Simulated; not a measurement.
# Property card for GaS

GaS:
```
CELL_PARAMETERS angstrom
      3.57998     0.00000     0.00000
     -1.78999     3.10035     0.00000
      0.00000     0.00000    15.59083
ATOMIC_POSITIONS crystal
  Ga 0.33333 0.66667 0.17187
  Ga 0.66667 0.33333 0.67187
  Ga 0.33333 0.66667 0.32813
  Ga 0.66667 0.33333 0.82813
  S  0.33333 0.66667 0.60340
  S  0.66667 0.33333 0.10340
  S  0.33333 0.66667 0.89660
  S  0.66667 0.33333 0.39660
```

Space group P6_3/mmc (No. 194); conventional cell a = b = 3.580 Å, c = 15.591 Å, α = β = 90.00°, γ = 120.00°.

Method: DFT-r²SCAN+D4 with PAW potentials. Geometry: relaxed at this level of theory. Other levels are named where they apply.

### Cell and energy

```yaml
volume_per_atom: 21.63 Å³
density: 3.91 g/cm³
Formation energy from the elements (no fitted shifts): -0.78 eV/atom
```

### Electronic structure

```yaml
band_gap: 1.92 eV (indirect)
valence_band_maximum: at Γ
conduction_band_minimum: at M (3 equivalent valleys)
smallest_direct_gap_on_the_standard_path: 2.27 eV
electron_effective_mass: 0.26, 0.78, 4.1 mₑ (principal values)
Electron effective mass with spin–orbit coupling: 0.26, 0.78, 4.2 mₑ (principal values)
hole_effective_mass: 0.18, 3.6, 3.6 mₑ (principal values)
Hole effective mass with spin–orbit coupling: 0.18, 3.5, 3.5 mₑ (principal values)
HSE06 gap on the r²SCAN+D4 cell: 2.34 eV
Gap with spin–orbit coupling: 1.92 eV
```

### Mechanics

```yaml
Bulk modulus (Birch–Murnaghan fit): 26.6 GPa
Pressure derivative B′: 13.2
Elastic constants (relaxed ions, GPa): C11 = 123, C12 = 32.1, C13 = 9.3, C33 = 35.1, C44 = 9.3
mechanical_stability: stable (all eigenvalues of C positive)
hill_bulk_and_shear_moduli: 35.3 and 22.3 GPa
Young's modulus: 55.2 GPa
Poisson's ratio: 0.24
debye_temperature_from_the_elastic_constants: 283 K
```

### Dielectric response

```yaml
Electronic dielectric constant ε∞ (DFPT): 6.35 (xx = yy), 4.89 (zz)
Static dielectric constant ε0 (ions relaxed, cell fixed): 9.35 (xx = yy), 5.35 (zz)
Born charges (a third of the trace): Ga +1.83, S -1.83 e
```

### Phonons

```yaml
Highest zone-centre frequency (without LO–TO term): 366 cm⁻¹
zone_centre_stability: no imaginary mode at Γ
dynamical_stability_on_the_path: stable (no imaginary branch)
zero_point_energy: 41.6 meV/atom
Vibrational entropy at 300 K: 28.5 J/(K·mol of atoms)
```

### Charges

```yaml
bader_charges: Ga +0.88, S -0.88 e
```

Measured values beside these (the calculation is for a static lattice, so differences also hold thermal and zero-point effects unless the basis says static lattice):

| quantity | measured | r²SCAN+D4 | basis and source |
|---|---|---|---|
| gap (eV) | 2.50 | 1.92 (1.92 with spin–orbit coupling); HSE06 2.34 | compiled measured gap; kind and temperature not stated; temperature not stated; as given in Manish Kothakonda, Aaron D. Kaplan, Eric B. Isaacs et al., ACS Materials Au (2022), arXiv:2208.02841 |

The cell was relaxed with r²SCAN+D4 under the symmetry of its start. The references are the lowest solids computed at this level, not always the standard phases. Spin–orbit coupling is left out wherever it is not named.

Potentials: the later of the program's two PAW sets.
